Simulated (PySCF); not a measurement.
# [NH4]+ (ammonium) at BHLYP/def2-TZVPP

Aim: the vertical ionisation energy of [NH4]+ (ammonium) at BHLYP/def2-TZVPP, from 2 runs. Input form: a Python script.

Program for the calculation: PySCF 2.14.0.

5 further runs of the same task are left out: 1 that didn't finish, 4 set aside as unsound or not needed. Runs told in other sessions of the task aren't counted.

**1. Starting point**

[NH4]+: 5 atoms, total charge +1, spin state singlet. SMILES: `[NH4+]`. Geometry: relaxed at GFN2-xTB.

Bond lengths: N1–H2 1.030 Å, N1–H3 1.029 Å, N1–H4 1.030 Å, N1–H5 1.030 Å. Angles: H2–N1–H3 109.5°, H2–N1–H4 109.4°, H2–N1–H5 109.5°, H3–N1–H4 109.5°, H3–N1–H5 109.4°, H4–N1–H5 109.5°.

**2. A single-point energy at BHLYP/def2-TZVPP**

File run.py:

```python
# [NH4+]
from pyscf import gto, dft

mol = gto.Mole()
mol.atom = '''
N      0.000151     0.000094    -0.000019
H      0.861469    -0.851737     1.522458
H     -1.847963     0.411091     0.447015
H      0.045505    -1.204417    -1.527314
H      0.940857     1.644969    -0.442139
'''
mol.verbose = 3
mol.basis = 'def2-tzvpp'
mol.unit = 'bohr'
mol.max_memory = 1860
mol.charge = 1
mol.spin = 0
mol.build()

mf = dft.RKS(mol, xc='bhandhlyp')
mf.grids.level = 5
mf.conv_tol = 1e-10
mf.kernel()
if not mf.converged:
    mf = mf.newton().run(mf.mo_coeff, mf.mo_occ)

e_tot = mf.e_tot
print(f'total energy: {e_tot:.8f} hartree')
```

Command:

```bash
OMP_NUM_THREADS=1 python run.py
```

Standard output:

```text
converged SCF energy = -56.8879311233549
total energy: -56.88793112 hartree
```

Run time: 5.1 s. Hardware: 1 thread of Arm Neoverse V2, shared host; peak memory 0.4 GiB.

**3. Doublet [NH4]2+, same level**

File run.py:

```python
from pyscf import gto, dft

mol = gto.Mole()
mol.atom = '''
N      0.000151     0.000094    -0.000019
H      0.861469    -0.851737     1.522458
H     -1.847963     0.411091     0.447015
H      0.045505    -1.204417    -1.527314
H      0.940857     1.644969    -0.442139
'''
mol.verbose = 4
mol.max_memory = 1860
mol.charge = 2
mol.basis = 'def2-tzvpp'
mol.spin = 1
mol.unit = 'bohr'
mol.build()

mf = dft.UKS(mol, xc='bhandhlyp')
mf.conv_tol = 1e-10
mf.grids.level = 5
mf.kernel()
if not mf.converged:
    mf = mf.newton().run(mf.mo_coeff, mf.mo_occ)

etot = mf.e_tot
print('E(%s) = %.9f' % ('BHLYP', etot))
```

Command:

```bash
OMP_NUM_THREADS=1 python run.py
```

Standard output:

```text
PySCF version 2.14.0

[INPUT] num. atoms = 5
[INPUT] num. electrons = 9
[INPUT] charge = 2
[INPUT] spin (= nelec alpha-beta = 2S) = 1
[INPUT] symmetry False subgroup None
[INPUT] Mole.unit = bohr
[INPUT] Symbol           X                Y                Z      unit          X                Y                Z       unit  Magmom
[INPUT]  1 N      0.000079905759   0.000049742658  -0.000010054367 AA    0.000151000000   0.000094000000  -0.000019000000 Bohr   0.0
[INPUT]  2 H      0.455869762714  -0.450719810097   0.805650078183 AA    0.861469000000  -0.851737000000   1.522458000000 Bohr   0.0
[INPUT]  3 H     -0.977899906223   0.217539988814   0.236550150939 AA   -1.847963000000   0.411091000000   0.447015000000 Bohr   0.0
[INPUT]  4 H      0.024080208983  -0.637350028845  -0.808219762719 AA    0.045505000000  -1.204417000000  -1.527314000000 Bohr   0.0
[INPUT]  5 H      0.497880083135   0.870480107470  -0.233969882859 AA    0.940857000000   1.644969000000  -0.442139000000 Bohr   0.0

nuclear repulsion = 16.2800326474841
number of shells = 35
number of NR pGTOs = 110
number of NR cGTOs = 87
basis = def2-tzvpp
ecp = {}

******** <class 'pyscf.dft.uks.UKS'> ********
method = UKS
initial guess = minao
damping factor = 0
level_shift factor = 0
DIIS = <class 'pyscf.scf.diis.CDIIS'>
diis_start_cycle = 1
diis_space = 8
diis_damp = 0
SCF conv_tol = 1e-10
SCF conv_tol_grad = None
SCF max_cycles = 50
direct_scf = True
direct_scf_tol = 1e-13
number electrons alpha = 5  beta = 4
XC library pyscf.dft.libxc version 7.0.0
    S. Lehtola, C. Steigemann, M. J.T. Oliveira, and M. A.L. Marques.,  SoftwareX 7, 1–5 (2018)
XC functionals = bhandhlyp
    Defined through Gaussian implementation.
radial grids:
    Treutler-Ahlrichs [JCP 102, 346 (1995); DOI:10.1063/1.469408] (M4) radial grids

becke partition: Becke, JCP 88, 2547 (1988); DOI:10.1063/1.454033
pruning grids: <function nwchem_prune>
grids dens level: 5
symmetrized grids: False
atomic radii adjust function: <function treutler_atomic_radii_adjust>
small_rho_cutoff = 0
Set gradient conv threshold to 1e-05
tot grids = 136280
init E= -57.1127470968733
[... the frontier-level lines of each cycle are left out ...]



cycle= 1 E= -55.817576282443  delta_E=  1.3  |g|= 0.43  |ddm|= 0.905
cycle= 2 E= -55.8846432322239  delta_E= -0.0671  |g|= 0.319  |ddm|= 0.34
cycle= 3 E= -55.9201570009347  delta_E= -0.0355  |g|= 0.0148  |ddm|= 0.141
cycle= 4 E= -55.9202847639878  delta_E= -0.000128  |g|= 0.0035  |ddm|= 0.0147
cycle= 5 E= -55.920294176231  delta_E= -9.41e-06  |g|= 0.000852  |ddm|= 0.00262
cycle= 6 E= -55.9202959336441  delta_E= -1.76e-06  |g|= 0.000481  |ddm|= 0.00116
cycle= 7 E= -55.9202973652501  delta_E= -1.43e-06  |g|= 0.000464  |ddm|= 0.00103
cycle= 8 E= -55.9202982057474  delta_E= -8.4e-07  |g|= 0.000458  |ddm|= 0.000605
cycle= 9 E= -55.9203014943372  delta_E= -3.29e-06  |g|= 0.000453  |ddm|= 0.00239
cycle= 10 E= -55.9203327176408  delta_E= -3.12e-05  |g|= 0.000549  |ddm|= 0.0248
cycle= 11 E= -55.9203301536952  delta_E= 2.56e-06  |g|= 0.000499  |ddm|= 0.00223
cycle= 12 E= -55.9203745168389  delta_E= -4.44e-05  |g|= 0.00584  |ddm|= 0.0916
cycle= 13 E= -55.9203801276714  delta_E= -5.61e-06  |g|= 0.00428  |ddm|= 0.0129
cycle= 14 E= -55.9203834692934  delta_E= -3.34e-06  |g|= 0.00372  |ddm|= 0.00321
cycle= 15 E= -55.9203918093888  delta_E= -8.34e-06  |g|= 0.00138  |ddm|= 0.00869
cycle= 16 E= -55.9203928467834  delta_E= -1.04e-06  |g|= 0.00142  |ddm|= 0.0157
cycle= 17 E= -55.9203939605869  delta_E= -1.11e-06  |g|= 0.000115  |ddm|= 0.00263
cycle= 18 E= -55.9203939684678  delta_E= -7.88e-09  |g|= 7.15e-06  |ddm|= 0.000275
cycle= 19 E= -55.9203939686041  delta_E= -1.36e-10  |g|= 6.98e-06  |ddm|= 4.67e-05
cycle= 20 E= -55.9203939687387  delta_E= -1.35e-10  |g|= 4.59e-06  |ddm|= 2.59e-05
cycle= 21 E= -55.9203939691474  delta_E= -4.09e-10  |g|= 4.47e-06  |ddm|= 3.04e-05
cycle= 22 E= -55.9203939720763  delta_E= -2.93e-09  |g|= 3.51e-06  |ddm|= 0.000258
cycle= 23 E= -55.9203939755604  delta_E= -3.48e-09  |g|= 1.61e-06  |ddm|= 0.000626
cycle= 24 E= -55.9203939758373  delta_E= -2.77e-10  |g|= 8.24e-07  |ddm|= 0.000136
cycle= 25 E= -55.9203939759392  delta_E= -1.02e-10  |g|= 6.25e-07  |ddm|= 5.03e-05
cycle= 26 E= -55.9203939760298  delta_E= -9.05e-11  |g|= 3.1e-07  |ddm|= 7.04e-05
Extra cycle  E= -55.9203939760297  delta_E= 4.26e-14  |g|= 2.83e-07  |ddm|= 4.35e-07
converged SCF energy = -55.9203939760297  <S^2> = 0.7532385  2S+1 = 2.0032359
E(BHLYP) = -55.920393976
```

It took 23 s on 1 thread of Arm Neoverse V2, shared host; peak memory 0.42 GiB.

**4. Results**

At BHLYP/def2-TZVPP:

| quantity | value |
| --- | --- |
| singlet [NH4]+: total energy | -56.88793 Eh |
| singlet [NH4]+: HOMO energy | -24.38 eV |
| singlet [NH4]+: LUMO energy | -5.34 eV |
| singlet [NH4]+: HOMO–LUMO gap | 19.04 eV |
| doublet [NH4]2+: total energy | -55.92039 Eh |
| doublet [NH4]2+: HOMO energy (highest over α and β) | -35.67 eV |
| doublet [NH4]2+: LUMO energy (lowest over α and β) | -28.34 eV |
| doublet [NH4]2+: ⟨S²⟩ | 0.753 |
| vertical ionisation energy (to the doublet dication) | 26.328 eV |

**Reading.** Removing an electron at fixed nuclei costs 26.33 eV (2540 kJ/mol). −ε(HOMO) before ionisation, 24.38 eV, is 1.94 eV below this ionisation energy. Mulliken charges (singlet [NH4]+) run from -0.07 on N1 to +0.27 on H2.
